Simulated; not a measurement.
**BeH+ (singlet): SPW92, PBE, r2SCAN over a scan of the distance Be1–H2, cc-pVQZ**

How well do these functionals follow the top wave-function level for BeH+ (singlet) over a scan of the distance Be1–H2?

Computed with an electronic-structure code, Gaussian basis. Level: cc-pVQZ, all electrons in the functionals.

To be run: SPW92, PBE, r2SCAN, at 1.068 Å; 1.222 Å; 1.327 Å; 1.443 Å; 1.594 Å; 1.786 Å; 2.085 Å; 2.515 Å; 2.982 Å; 3.656 Å; 4.414 Å.

41 further runs of the same task are left out: 21 for a known fault of the program, 15 that didn't finish, 5 set aside as unsound or not needed. Runs told in other sessions of the task aren't counted.

## Step 1: The system

The geometry derives from a PBE0/def2-TZVP stationary point (not a proven minimum). One bond is set to the value named and the two fragments are kept rigid.

2 atoms, charge 1, spin multiplicity 1.

Atoms are counted from 1 here; the program's logs count them from 0.

Bond lengths: Be1–H2 1.327 Å.

No dispersion term is added.

The geometry shown and the zero of energy belong to the point 1.327 Å. The yardstick, FCI, and other wave-function levels (R restricted, U unrestricted, valence and pair active spaces) come from earlier runs.

## Step 2: SPW92, 1.068 Å

in.yaml reads:

```yaml
crystal:
  periodic: [false, false, false]
  atoms:
    - {symbol: Be, position_ang: [0.000000, 0.000000, 0.000000]}
    - {symbol: H, position_ang: [0.000000, 0.000000, 1.068000]}
basis:
  gaussian: {orbitals: cc-pVQZ}
total_charge: 1
hamiltonian: {xc: {name: SPW92}}
```

Command:

```sh
$ dft run in.yaml --threads 1 --pin off --events-out ev --progress --plain --max-ram 2393MiB
```

Output:

```text
Functional definition: SPW92
  name "SPW92"
  cite "Dirac, Proc. Camb. Phil. Soc. 26, 376 (1930) doi:10.1017/S0305004100016108"
  cite "Slater, Phys. Rev. 81, 385 (1951) doi:10.1103/PhysRev.81.385"
  cite "Perdew & Wang, Phys. Rev. B 45, 13244 (1992) doi:10.1103/PhysRevB.45.13244"
  exchange = slater_x
  correlation = pw_c
252 factors; their error is unknown
mean field evaluation 1: about -397.9837 eV, gradient 2.2e1 eV
mean field evaluation 2: about -398.7517 eV, gradient 1.3e1 eV
mean field evaluation 4: about -399.6085 eV, gradient 1.1e-1 eV
mean field evaluation 8: about -399.6008 eV, gradient 8.7e-2 eV
mean field -399.60082158 eV, -14.6850593341 hartree, gradient 3.8e-5 eV, S^2 0.000000; 0 other end points of the search recorded, 0 dependent functions left out
reference -399.60084530 eV, -14.6850602054 hartree; 2, 2 occupied and 83, 83 virtual orbitals, 252 factors
Total energy: -399.60084530 eV, -14.6850602054 hartree
```

Run time: 0.21 s. Hardware: 1 thread of Intel Xeon at 2.80GHz, shared host.

## Step 3: SPW92, 1.222 Å

in.yaml reads:

```yaml
crystal:
  periodic: [false, false, false]
  atoms:
    - {symbol: Be, position_ang: [0.000000, 0.000000, 0.000000]}
    - {symbol: H, position_ang: [0.000000, 0.000000, 1.222000]}
basis:
  gaussian: {orbitals: cc-pVQZ}
total_charge: 1
hamiltonian: {xc: {name: SPW92}}
```

The command is unchanged.

Output (excerpt; [...] marks lines left out):

```text
Functional definition: SPW92
  name "SPW92"
  cite "Dirac, Proc. Camb. Phil. Soc. 26, 376 (1930) doi:10.1017/S0305004100016108"
  cite "Slater, Phys. Rev. 81, 385 (1951) doi:10.1103/PhysRev.81.385"
  cite "Perdew & Wang, Phys. Rev. B 45, 13244 (1992) doi:10.1103/PhysRevB.45.13244"
[...]
252 factors; their error is unknown
[...]
mean field -400.29781025 eV, -14.7106731953 hartree, gradient 6.8e-5 eV, S^2 0.000000; 0 other end points of the search recorded, 0 dependent functions left out
reference -400.29783587 eV, -14.7106741365 hartree; 2, 2 occupied and 83, 83 virtual orbitals, 252 factors
Total energy: -400.29783587 eV, -14.7106741365 hartree
```

Run time: 0.21 s. Hardware: 1 thread of Intel Xeon at 2.80GHz, shared host.

## Step 4: SPW92, 1.327 Å

in.yaml reads:

```yaml
crystal:
  periodic: [false, false, false]
  atoms:
    - {symbol: Be, position_ang: [0.000000, 0.000000, 0.000000]}
    - {symbol: H, position_ang: [0.000000, 0.000000, 1.327000]}
basis:
  gaussian: {orbitals: cc-pVQZ}
total_charge: 1
hamiltonian: {xc: {name: SPW92}}
```

Launched as before.

Output (excerpt; [...] marks lines left out):

```text
Functional definition: SPW92
  name "SPW92"
  cite "Dirac, Proc. Camb. Phil. Soc. 26, 376 (1930) doi:10.1017/S0305004100016108"
  cite "Slater, Phys. Rev. 81, 385 (1951) doi:10.1103/PhysRev.81.385"
  cite "Perdew & Wang, Phys. Rev. B 45, 13244 (1992) doi:10.1103/PhysRevB.45.13244"
[...]
252 factors; their error is unknown
[...]
mean field -400.41143504 eV, -14.7148488292 hartree, gradient 6.9e-5 eV, S^2 0.000000; 0 other end points of the search recorded, 0 dependent functions left out
reference -400.41146200 eV, -14.7148498197 hartree; 2, 2 occupied and 83, 83 virtual orbitals, 252 factors
Total energy: -400.41146200 eV, -14.7148498197 hartree
```

Wall time 0.27 s (1 thread of Intel Xeon at 2.80GHz, shared host).

## Step 5: SPW92, 1.443 Å

in.yaml reads:

```yaml
crystal:
  periodic: [false, false, false]
  atoms:
    - {symbol: Be, position_ang: [0.000000, 0.000000, 0.000000]}
    - {symbol: H, position_ang: [0.000000, 0.000000, 1.443000]}
basis:
  gaussian: {orbitals: cc-pVQZ}
total_charge: 1
hamiltonian: {xc: {name: SPW92}}
```

Same command.

Output (excerpt; [...] marks lines left out):

```text
Functional definition: SPW92
  name "SPW92"
  cite "Dirac, Proc. Camb. Phil. Soc. 26, 376 (1930) doi:10.1017/S0305004100016108"
  cite "Slater, Phys. Rev. 81, 385 (1951) doi:10.1103/PhysRev.81.385"
  cite "Perdew & Wang, Phys. Rev. B 45, 13244 (1992) doi:10.1103/PhysRevB.45.13244"
[...]
252 factors; their error is unknown
[...]
mean field -400.33903708 eV, -14.7121882532 hartree, gradient 6.2e-5 eV, S^2 0.000000; 0 other end points of the search recorded, 0 dependent functions left out
reference -400.33906551 eV, -14.7121892981 hartree; 2, 2 occupied and 83, 83 virtual orbitals, 252 factors
Total energy: -400.33906551 eV, -14.7121892981 hartree
```

It took 0.21 s on 1 thread of Intel Xeon at 2.80GHz, shared host.

From 1.327 Å: +0.072 eV.

## Step 6: SPW92, 1.594 Å

in.yaml reads:

```yaml
crystal:
  periodic: [false, false, false]
  atoms:
    - {symbol: Be, position_ang: [0.000000, 0.000000, 0.000000]}
    - {symbol: H, position_ang: [0.000000, 0.000000, 1.594000]}
basis:
  gaussian: {orbitals: cc-pVQZ}
total_charge: 1
hamiltonian: {xc: {name: SPW92}}
```

Same command.

Output (excerpt; [...] marks lines left out):

```text
Functional definition: SPW92
  name "SPW92"
  cite "Dirac, Proc. Camb. Phil. Soc. 26, 376 (1930) doi:10.1017/S0305004100016108"
  cite "Slater, Phys. Rev. 81, 385 (1951) doi:10.1103/PhysRev.81.385"
  cite "Perdew & Wang, Phys. Rev. B 45, 13244 (1992) doi:10.1103/PhysRevB.45.13244"
[...]
252 factors; their error is unknown
[...]
mean field -400.06634371 eV, -14.7021669565 hartree, gradient 5.1e-5 eV, S^2 0.000000; 0 other end points of the search recorded, 0 dependent functions left out
reference -400.06637384 eV, -14.7021680639 hartree; 2, 2 occupied and 83, 83 virtual orbitals, 252 factors
Total energy: -400.06637384 eV, -14.7021680639 hartree
```

Run time: 0.21 s. Hardware: 1 thread of Intel Xeon at 2.80GHz, shared host.

From 1.327 Å: +0.345 eV.

## Step 7: SPW92, 1.786 Å

in.yaml reads:

```yaml
crystal:
  periodic: [false, false, false]
  atoms:
    - {symbol: Be, position_ang: [0.000000, 0.000000, 0.000000]}
    - {symbol: H, position_ang: [0.000000, 0.000000, 1.786000]}
basis:
  gaussian: {orbitals: cc-pVQZ}
total_charge: 1
magnetization: {spin_polarized: true, initial_magnetization: 0}
hamiltonian: {xc: {name: SPW92}}
```

Launched as before.

Output (excerpt; [...] marks lines left out):

```text
Functional definition: SPW92
  name "SPW92"
  cite "Dirac, Proc. Camb. Phil. Soc. 26, 376 (1930) doi:10.1017/S0305004100016108"
  cite "Slater, Phys. Rev. 81, 385 (1951) doi:10.1103/PhysRev.81.385"
  cite "Perdew & Wang, Phys. Rev. B 45, 13244 (1992) doi:10.1103/PhysRevB.45.13244"
[...]
252 factors; their error is unknown
[...]
mean field -399.58778410 eV, -14.6845802154 hartree, gradient 1.2e-5 eV, S^2 0.000000; 1 other end points of the search recorded, 0 dependent functions left out
reference -399.58781594 eV, -14.6845813856 hartree; 2, 2 occupied and 83, 83 virtual orbitals, 252 factors
Total energy: -399.58781594 eV, -14.6845813856 hartree
```

It took 0.33 s on 1 thread of Intel Xeon at 2.80GHz, shared host.

From the report: ⟨S²⟩ of the determinant 0.000 (pure singlet: 0.00).

From 1.327 Å: +0.824 eV.

## Step 8: SPW92, 2.085 Å

in.yaml, as its differences from that of step 7:

```diff
@@ -4,3 +4,3 @@
     - {symbol: Be, position_ang: [0.000000, 0.000000, 0.000000]}
-    - {symbol: H, position_ang: [0.000000, 0.000000, 1.786000]}
+    - {symbol: H, position_ang: [0.000000, 0.000000, 2.085000]}
 basis:
```

Launched as before.

Output (excerpt; [...] marks lines left out):

```text
Functional definition: SPW92
  name "SPW92"
  cite "Dirac, Proc. Camb. Phil. Soc. 26, 376 (1930) doi:10.1017/S0305004100016108"
  cite "Slater, Phys. Rev. 81, 385 (1951) doi:10.1103/PhysRev.81.385"
  cite "Perdew & Wang, Phys. Rev. B 45, 13244 (1992) doi:10.1103/PhysRevB.45.13244"
[...]
252 factors; their error is unknown
[...]
mean field -398.79989693 eV, -14.6556258960 hartree, gradient 1.4e-5 eV, S^2 0.000000; 1 other end points of the search recorded, 0 dependent functions left out
reference -398.79993082 eV, -14.6556271412 hartree; 2, 2 occupied and 83, 83 virtual orbitals, 252 factors
Total energy: -398.79993082 eV, -14.6556271412 hartree
```

Run time: 0.48 s. Hardware: 1 thread of Intel Xeon at 2.80GHz, shared host.

From the report: ⟨S²⟩ of the determinant 0.000 (pure singlet: 0.00).

From 1.327 Å: +1.612 eV.

## Step 9: SPW92, 2.515 Å

in.yaml, as its differences from that of step 8:

```diff
@@ -4,3 +4,3 @@
     - {symbol: Be, position_ang: [0.000000, 0.000000, 0.000000]}
-    - {symbol: H, position_ang: [0.000000, 0.000000, 2.085000]}
+    - {symbol: H, position_ang: [0.000000, 0.000000, 2.515000]}
 basis:
```

The command is unchanged.

Output (excerpt; [...] marks lines left out):

```text
Functional definition: SPW92
  name "SPW92"
  cite "Dirac, Proc. Camb. Phil. Soc. 26, 376 (1930) doi:10.1017/S0305004100016108"
  cite "Slater, Phys. Rev. 81, 385 (1951) doi:10.1103/PhysRev.81.385"
  cite "Perdew & Wang, Phys. Rev. B 45, 13244 (1992) doi:10.1103/PhysRevB.45.13244"
[...]
252 factors; their error is unknown
[...]
mean field -397.96865335 eV, -14.6250782579 hartree, gradient 2.0e-5 eV, S^2 0.470140; 3 other end points of the search recorded, 0 dependent functions left out
reference -397.96868829 eV, -14.6250795417 hartree; 2, 2 occupied and 83, 83 virtual orbitals, 252 factors
Total energy: -397.96868829 eV, -14.6250795417 hartree
```

Run time: 0.51 s. Hardware: 1 thread of Intel Xeon at 2.80GHz, shared host.

From the report: ⟨S²⟩ of the determinant 0.470 (pure singlet: 0.00).

From 1.327 Å: +2.443 eV.

## Step 10: SPW92, 2.982 Å

in.yaml, as its differences from that of step 9:

```diff
@@ -4,3 +4,3 @@
     - {symbol: Be, position_ang: [0.000000, 0.000000, 0.000000]}
-    - {symbol: H, position_ang: [0.000000, 0.000000, 2.515000]}
+    - {symbol: H, position_ang: [0.000000, 0.000000, 2.982000]}
 basis:
```

The command is unchanged.

Output (excerpt; [...] marks lines left out):

```text
Functional definition: SPW92
  name "SPW92"
  cite "Dirac, Proc. Camb. Phil. Soc. 26, 376 (1930) doi:10.1017/S0305004100016108"
  cite "Slater, Phys. Rev. 81, 385 (1951) doi:10.1103/PhysRev.81.385"
  cite "Perdew & Wang, Phys. Rev. B 45, 13244 (1992) doi:10.1103/PhysRevB.45.13244"
[...]
252 factors; their error is unknown
[...]
mean field -397.56378764 eV, -14.6101997173 hartree, gradient 6.4e-5 eV, S^2 0.732724; 2 other end points of the search recorded, 0 dependent functions left out
reference -397.56382365 eV, -14.6102010409 hartree; 2, 2 occupied and 83, 83 virtual orbitals, 252 factors
Total energy: -397.56382365 eV, -14.6102010409 hartree
```

Wall time 0.54 s (1 thread of Intel Xeon at 2.80GHz, shared host).

From the report: ⟨S²⟩ of the determinant 0.733 (pure singlet: 0.00). The determinant of SPW92 (⟨S²⟩ 0.73) is far from a pure spin state, so its energy mixes those of several spin states; that is harmless only where they are near-degenerate.

From 1.327 Å: +2.848 eV.

## Step 11: SPW92, 3.656 Å

in.yaml, as its differences from that of step 10:

```diff
@@ -4,3 +4,3 @@
     - {symbol: Be, position_ang: [0.000000, 0.000000, 0.000000]}
-    - {symbol: H, position_ang: [0.000000, 0.000000, 2.982000]}
+    - {symbol: H, position_ang: [0.000000, 0.000000, 3.656000]}
 basis:
```

Launched as before.

Output (excerpt; [...] marks lines left out):

```text
Functional definition: SPW92
  name "SPW92"
  cite "Dirac, Proc. Camb. Phil. Soc. 26, 376 (1930) doi:10.1017/S0305004100016108"
  cite "Slater, Phys. Rev. 81, 385 (1951) doi:10.1103/PhysRev.81.385"
  cite "Perdew & Wang, Phys. Rev. B 45, 13244 (1992) doi:10.1103/PhysRevB.45.13244"
[...]
252 factors; their error is unknown
[...]
mean field -397.34169938 eV, -14.6020381242 hartree, gradient 1.3e-5 eV, S^2 0.821031; 2 other end points of the search recorded, 0 dependent functions left out
reference -397.34173745 eV, -14.6020395233 hartree; 2, 2 occupied and 83, 83 virtual orbitals, 252 factors
Total energy: -397.34173745 eV, -14.6020395233 hartree
```

Wall time 0.54 s (1 thread of Intel Xeon at 2.80GHz, shared host).

From the report: ⟨S²⟩ of the determinant 0.821 (pure singlet: 0.00). The determinant of SPW92 (⟨S²⟩ 0.82) is far from a pure spin state, so its energy mixes those of several spin states; that is harmless only where they are near-degenerate.

From 1.327 Å: +3.070 eV.

## Step 12: SPW92, 4.414 Å

in.yaml, as its differences from that of step 11:

```diff
@@ -4,3 +4,3 @@
     - {symbol: Be, position_ang: [0.000000, 0.000000, 0.000000]}
-    - {symbol: H, position_ang: [0.000000, 0.000000, 3.656000]}
+    - {symbol: H, position_ang: [0.000000, 0.000000, 4.414000]}
 basis:
```

The command is unchanged.

Output (excerpt; [...] marks lines left out):

```text
Functional definition: SPW92
  name "SPW92"
  cite "Dirac, Proc. Camb. Phil. Soc. 26, 376 (1930) doi:10.1017/S0305004100016108"
  cite "Slater, Phys. Rev. 81, 385 (1951) doi:10.1103/PhysRev.81.385"
  cite "Perdew & Wang, Phys. Rev. B 45, 13244 (1992) doi:10.1103/PhysRevB.45.13244"
[...]
252 factors; their error is unknown
[...]
mean field -397.28819952 eV, -14.6000720406 hartree, gradient 1.7e-5 eV, S^2 0.825893; 2 other end points of the search recorded, 0 dependent functions left out
reference -397.28823920 eV, -14.6000734988 hartree; 2, 2 occupied and 83, 83 virtual orbitals, 252 factors
Total energy: -397.28823920 eV, -14.6000734988 hartree
```

It took 0.54 s on 1 thread of Intel Xeon at 2.80GHz, shared host.

From the report: ⟨S²⟩ of the determinant 0.826 (pure singlet: 0.00). The determinant of SPW92 (⟨S²⟩ 0.83) is far from a pure spin state, so its energy mixes those of several spin states; that is harmless only where they are near-degenerate.

From 1.327 Å: +3.123 eV.

## Step 13: PBE, 1.068 Å

in.yaml reads:

```yaml
crystal:
  periodic: [false, false, false]
  atoms:
    - {symbol: Be, position_ang: [0.000000, 0.000000, 0.000000]}
    - {symbol: H, position_ang: [0.000000, 0.000000, 1.068000]}
basis:
  gaussian: {orbitals: cc-pVQZ}
total_charge: 1
hamiltonian: {xc: {name: PBE}}
output: {orbitals: {seedname: orbitals}}
```

Same command.

Output (excerpt; [...] marks lines left out):

```text
Functional definition: PBE
  name "PBE"
  cite "Perdew, Burke & Ernzerhof, Phys. Rev. Lett. 77, 3865 (1996) doi:10.1103/PhysRevLett.77.3865"
  parent pbe
[...]
252 factors; their error is unknown
[...]
mean field -404.88851063 eV, -14.8793783225 hartree, gradient 5.7e-5 eV, S^2 0.000000; 0 other end points of the search recorded, 0 dependent functions left out
reference -404.88853634 eV, -14.8793792672 hartree; 2, 2 occupied and 83, 83 virtual orbitals, 252 factors
Total energy: -404.88853634 eV, -14.8793792672 hartree
```

Run time: 0.33 s. Hardware: 1 thread of Intel Xeon at 2.80GHz, shared host.

## Step 14: PBE, 1.222 Å

in.yaml, as its differences from that of step 13:

```diff
@@ -4,3 +4,3 @@
     - {symbol: Be, position_ang: [0.000000, 0.000000, 0.000000]}
-    - {symbol: H, position_ang: [0.000000, 0.000000, 1.068000]}
+    - {symbol: H, position_ang: [0.000000, 0.000000, 1.222000]}
 basis:
```

The command is unchanged.

Output (excerpt; [...] marks lines left out):

```text
Functional definition: PBE
  name "PBE"
  cite "Perdew, Burke & Ernzerhof, Phys. Rev. Lett. 77, 3865 (1996) doi:10.1103/PhysRevLett.77.3865"
  parent pbe
[...]
252 factors; their error is unknown
[...]
mean field -405.56527631 eV, -14.9042490025 hartree, gradient 6.5e-5 eV, S^2 0.000000; 0 other end points of the search recorded, 0 dependent functions left out
reference -405.56530426 eV, -14.9042500295 hartree; 2, 2 occupied and 83, 83 virtual orbitals, 252 factors
Total energy: -405.56530426 eV, -14.9042500295 hartree
```

Run time: 0.33 s. Hardware: 1 thread of Intel Xeon at 2.80GHz, shared host.

## Step 15: PBE, 1.327 Å

in.yaml, as its differences from that of step 14:

```diff
@@ -4,3 +4,3 @@
     - {symbol: Be, position_ang: [0.000000, 0.000000, 0.000000]}
-    - {symbol: H, position_ang: [0.000000, 0.000000, 1.222000]}
+    - {symbol: H, position_ang: [0.000000, 0.000000, 1.327000]}
 basis:
```

The command is unchanged.

Output (excerpt; [...] marks lines left out):

```text
Functional definition: PBE
  name "PBE"
  cite "Perdew, Burke & Ernzerhof, Phys. Rev. Lett. 77, 3865 (1996) doi:10.1103/PhysRevLett.77.3865"
  parent pbe
[...]
252 factors; their error is unknown
[...]
mean field -405.66609272 eV, -14.9079539371 hartree, gradient 8.9e-5 eV, S^2 0.000000; 0 other end points of the search recorded, 0 dependent functions left out
reference -405.66612220 eV, -14.9079550206 hartree; 2, 2 occupied and 83, 83 virtual orbitals, 252 factors
Total energy: -405.66612220 eV, -14.9079550206 hartree
```

Run time: 0.33 s. Hardware: 1 thread of Intel Xeon at 2.80GHz, shared host.

## Step 16: PBE, 1.443 Å

in.yaml, as its differences from that of step 15:

```diff
@@ -4,3 +4,3 @@
     - {symbol: Be, position_ang: [0.000000, 0.000000, 0.000000]}
-    - {symbol: H, position_ang: [0.000000, 0.000000, 1.327000]}
+    - {symbol: H, position_ang: [0.000000, 0.000000, 1.443000]}
 basis:
```

Same command.

Output (excerpt; [...] marks lines left out):

```text
Functional definition: PBE
  name "PBE"
  cite "Perdew, Burke & Ernzerhof, Phys. Rev. Lett. 77, 3865 (1996) doi:10.1103/PhysRevLett.77.3865"
  parent pbe
[...]
252 factors; their error is unknown
[...]
mean field -405.58088979 eV, -14.9048227872 hartree, gradient 6.7e-5 eV, S^2 0.000000; 0 other end points of the search recorded, 0 dependent functions left out
reference -405.58092088 eV, -14.9048239299 hartree; 2, 2 occupied and 83, 83 virtual orbitals, 252 factors
Total energy: -405.58092088 eV, -14.9048239299 hartree
```

It took 0.33 s on 1 thread of Intel Xeon at 2.80GHz, shared host.

From 1.327 Å: +0.085 eV.

## Step 17: PBE, 1.594 Å

in.yaml, as its differences from that of step 16:

```diff
@@ -4,3 +4,3 @@
     - {symbol: Be, position_ang: [0.000000, 0.000000, 0.000000]}
-    - {symbol: H, position_ang: [0.000000, 0.000000, 1.443000]}
+    - {symbol: H, position_ang: [0.000000, 0.000000, 1.594000]}
 basis:
```

Same command.

Output (excerpt; [...] marks lines left out):

```text
Functional definition: PBE
  name "PBE"
  cite "Perdew, Burke & Ernzerhof, Phys. Rev. Lett. 77, 3865 (1996) doi:10.1103/PhysRevLett.77.3865"
  parent pbe
[...]
252 factors; their error is unknown
[...]
mean field -405.29389632 eV, -14.8942759716 hartree, gradient 1.6e-5 eV, S^2 0.000000; 0 other end points of the search recorded, 0 dependent functions left out
reference -405.29392902 eV, -14.8942771734 hartree; 2, 2 occupied and 83, 83 virtual orbitals, 252 factors
Total energy: -405.29392902 eV, -14.8942771734 hartree
```

It took 0.36 s on 1 thread of Intel Xeon at 2.80GHz, shared host.

From 1.327 Å: +0.372 eV.

## Step 18: PBE, 1.786 Å

in.yaml reads:

```yaml
crystal:
  periodic: [false, false, false]
  atoms:
    - {symbol: Be, position_ang: [0.000000, 0.000000, 0.000000]}
    - {symbol: H, position_ang: [0.000000, 0.000000, 1.786000]}
basis:
  gaussian: {orbitals: cc-pVQZ}
total_charge: 1
magnetization: {spin_polarized: true, initial_magnetization: 0}
hamiltonian: {xc: {name: PBE}}
output: {orbitals: {seedname: orbitals}}
```

The command is unchanged.

Output (excerpt; [...] marks lines left out):

```text
Functional definition: PBE
  name "PBE"
  cite "Perdew, Burke & Ernzerhof, Phys. Rev. Lett. 77, 3865 (1996) doi:10.1103/PhysRevLett.77.3865"
  parent pbe
[...]
252 factors; their error is unknown
[...]
mean field -404.80142494 eV, -14.8761779822 hartree, gradient 3.0e-5 eV, S^2 0.000000; 1 other end points of the search recorded, 0 dependent functions left out
reference -404.80145906 eV, -14.8761792363 hartree; 2, 2 occupied and 83, 83 virtual orbitals, 252 factors
Total energy: -404.80145906 eV, -14.8761792363 hartree
```

It took 0.72 s on 1 thread of Intel Xeon at 2.80GHz, shared host.

From the report: ⟨S²⟩ of the determinant 0.000 (pure singlet: 0.00).

From 1.327 Å: +0.865 eV.

## Step 19: PBE, 2.085 Å

in.yaml, as its differences from that of step 18:

```diff
@@ -4,3 +4,3 @@
     - {symbol: Be, position_ang: [0.000000, 0.000000, 0.000000]}
-    - {symbol: H, position_ang: [0.000000, 0.000000, 1.786000]}
+    - {symbol: H, position_ang: [0.000000, 0.000000, 2.085000]}
 basis:
```

The command is unchanged.

Output (excerpt; [...] marks lines left out):

```text
Functional definition: PBE
  name "PBE"
  cite "Perdew, Burke & Ernzerhof, Phys. Rev. Lett. 77, 3865 (1996) doi:10.1103/PhysRevLett.77.3865"
  parent pbe
[...]
252 factors; their error is unknown
[...]
mean field -404.01123497 eV, -14.8471390365 hartree, gradient 8.4e-6 eV, S^2 0.149166; 3 other end points of the search recorded, 0 dependent functions left out
reference -404.01127233 eV, -14.8471404094 hartree; 2, 2 occupied and 83, 83 virtual orbitals, 252 factors
Total energy: -404.01127233 eV, -14.8471404094 hartree
```

It took 1.4 s on 1 thread of Intel Xeon at 2.80GHz, shared host.

From the report: ⟨S²⟩ of the determinant 0.149 (pure singlet: 0.00).

From 1.327 Å: +1.655 eV.

(Continued in part 2 of 2.)
